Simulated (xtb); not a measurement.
Job for xtb: GFN2-xTB on HCl, 2S+1 = 1, a spin state set in the input, which need not be the lowest, a point of a bond scan (R = 1.250 Å).

```
$ xtb mol.xyz --gfn 2 --sp --chrg 0 --uhf 0
2

H      0.00000000     0.00000000     0.00000000
Cl     0.00000000     0.00000000     1.24981900
```

The log:

```
[...]
           -------------------------------------------------
          |                Calculation Setup                |
           -------------------------------------------------



           -------------------------------------------------
          |                 G F N 2 - x T B                 |
           -------------------------------------------------

        Reference                      10.1021/acs.jctc.8b01176
      * Hamiltonian:
        H0-scaling (s, p, d)           1.850000    2.230000    2.230000
        zeta-weighting                 0.500000
      * Dispersion:
        s8                             2.700000
        a1                             0.520000
        a2                             5.000000
        s9                             5.000000
      * Repulsion:
        kExp                           1.500000    1.000000
        rExp                           1.000000
      * Coulomb:
        alpha                          2.000000
        third order                    shell-resolved
        anisotropic                    true
        a3                             3.000000
        a5                             4.000000
        cn-shift                       1.200000
        cn-exp                         4.000000
        max-rad                        5.000000


          ...................................................
          :                      SETUP                      :
          :.................................................:
          :  # basis functions                  11          :
          :  # atomic orbitals                  10          :
          :  # shells                            4          :
          :  # electrons                         8          :
          :  max. iterations                   250          :
          :  Hamiltonian                  GFN2-xTB          :
          :  restarted?                      false          :
          :  GBSA solvation                  false          :
          :  PC potential                    false          :
          :  electronic temp.          300.0000000     K    :
          :  accuracy                    1.0000000          :
          :  -> integral cutoff          0.2500000E+02      :
          :  -> integral neglect         0.1000000E-07      :
          :  -> SCF convergence          0.1000000E-05 Eh   :
          :  -> wf. convergence          0.1000000E-03 e    :
          :  Broyden damping             0.4000000          :
          :  net charge                          0          :
          :  unpaired electrons                  0          :
          ...................................................

 iter      E             dE          RMSdq      gap      omega  full diag
   1     -5.0589943 -0.505899E+01  0.388E+00    9.41       0.0  T
   2     -5.0605647 -0.157038E-02  0.242E+00    9.28       1.0  T
   3     -5.0612083 -0.643613E-03  0.831E-01    9.22       1.0  T
   4     -5.0614436 -0.235354E-03  0.413E-01    9.29       1.0  T
   5     -5.0616878 -0.244149E-03  0.814E-02    9.43       1.0  T
   6     -5.0616954 -0.764766E-05  0.168E-02    9.46       4.2  T
   7     -5.0616955 -0.852866E-07  0.392E-03    9.45      18.0  T
   8     -5.0616955 -0.670379E-08  0.132E-04    9.45     536.2  T
   9     -5.0616955 -0.496492E-12  0.211E-05    9.45    3356.5  T

   *** convergence criteria satisfied after 9 iterations ***

         #    Occupation            Energy/Eh            Energy/eV
      -------------------------------------------------------------
         1        2.0000           -1.0645805             -28.9687
         2        2.0000           -0.5345732             -14.5465
         3        2.0000           -0.4420601             -12.0291
         4        2.0000           -0.4420601             -12.0291 (HOMO)
         5                         -0.0947497              -2.5783 (LUMO)
         6                          0.0107933               0.2937
         7                          0.0107933               0.2937
         8                          0.0172628               0.4697
         9                          0.0172628               0.4697
        10                          0.2469803               6.7207
      -------------------------------------------------------------
                  HL-Gap            0.3473104 Eh            9.4508 eV
             Fermi-level           -0.2684049 Eh           -7.3037 eV

 SCC (total)                   0 d,  0 h,  0 min,  0.002 sec
 SCC setup                      ...        0 min,  0.000 sec (  5.235%)
 Dispersion                     ...        0 min,  0.000 sec (  1.308%)
 classical contributions        ...        0 min,  0.000 sec (  0.795%)
 integral evaluation            ...        0 min,  0.000 sec ( 13.611%)
 iterations                     ...        0 min,  0.001 sec ( 64.825%)
 molecular gradient             ...        0 min,  0.000 sec (  7.748%)
 printout                       ...        0 min,  0.000 sec (  5.864%)

         :::::::::::::::::::::::::::::::::::::::::::::::::::::
         ::                     SUMMARY                     ::
         :::::::::::::::::::::::::::::::::::::::::::::::::::::
         :: total energy              -5.052486635298 Eh    ::
         :: gradient norm              0.018497618361 Eh/a0 ::
         :: HOMO-LUMO gap              9.450796675366 eV    ::
         ::.................................................::
         :: SCC energy                -5.061695535460 Eh    ::
         :: -> isotropic ES            0.012066358128 Eh    ::
         :: -> anisotropic ES         -0.003493623897 Eh    ::
         :: -> anisotropic XC         -0.004206932114 Eh    ::
         :: -> dispersion             -0.000098700946 Eh    ::
         :: repulsion energy           0.009208900162 Eh    ::
         :: add. restraining           0.000000000000 Eh    ::
         :: total charge               0.000000000000 e     ::
         :::::::::::::::::::::::::::::::::::::::::::::::::::::

           -------------------------------------------------
          |                Property Printout                |
           -------------------------------------------------

    * Orbital Energies and Occupations

         #    Occupation            Energy/Eh            Energy/eV
      -------------------------------------------------------------
         1        2.0000           -1.0645805             -28.9687
         2        2.0000           -0.5345732             -14.5465
         3        2.0000           -0.4420601             -12.0291
         4        2.0000           -0.4420601             -12.0291 (HOMO)
         5                         -0.0947497              -2.5783 (LUMO)
         6                          0.0107933               0.2937
         7                          0.0107933               0.2937
         8                          0.0172628               0.4697
         9                          0.0172628               0.4697
        10                          0.2469803               6.7207
      -------------------------------------------------------------
                  HL-Gap            0.3473104 Eh            9.4508 eV
             Fermi-level           -0.2684049 Eh           -7.3037 eV

     #   Z          covCN         q      C6AA      α(0)
     1   1 H        0.845     0.339     0.609     1.223
     2  17 Cl       0.845    -0.339   110.019    16.046

 Mol. C6AA /au·bohr⁶  :        126.984837
 Mol. C8AA /au·bohr⁸  :       4965.084198
 Mol. α(0) /au        :         17.269280


Wiberg/Mayer (AO) data.
largest (>0.10) Wiberg bond orders for each atom

 ---------------------------------------------------------------------------
     #   Z sym  total        # sym  WBO       # sym  WBO       # sym  WBO
Note: The following floating-point exceptions are signalling: IEEE_UNDERFLOW_FLAG IEEE_DENORMAL
normal termination of xtb
 ---------------------------------------------------------------------------
     1   1 H    0.885 --     2 Cl   0.885
     2  17 Cl   0.885 --     1 H    0.885
 ---------------------------------------------------------------------------

Topologies differ in total number of bonds
Writing topology from bond orders to xtbtopo.mol

molecular dipole:
                 x           y           z       tot (Debye)
 q only:        0.000       0.000      -0.801
   full:       -0.000       0.000      -0.435       1.105
molecular quadrupole (traceless):
                xx          xy          yy          xz          yz          zz
 q only:        0.946       0.000       0.946       0.000       0.000      -1.892
  q+dip:       -0.059       0.000      -0.059      -0.000       0.000       0.118
   full:       -0.325      -0.000      -0.325      -0.000       0.000       0.651


           -------------------------------------------------
          | TOTAL ENERGY               -5.052486635298 Eh   |
          | GRADIENT NORM               0.018497618361 Eh/α |
          | HOMO-LUMO GAP               9.450796675366 eV   |
           -------------------------------------------------

------------------------------------------------------------------------
------------------------------------------------------------------------
 total:
 SCF:
```

The run finished.

Cost: roughly 0.04 core-seconds.
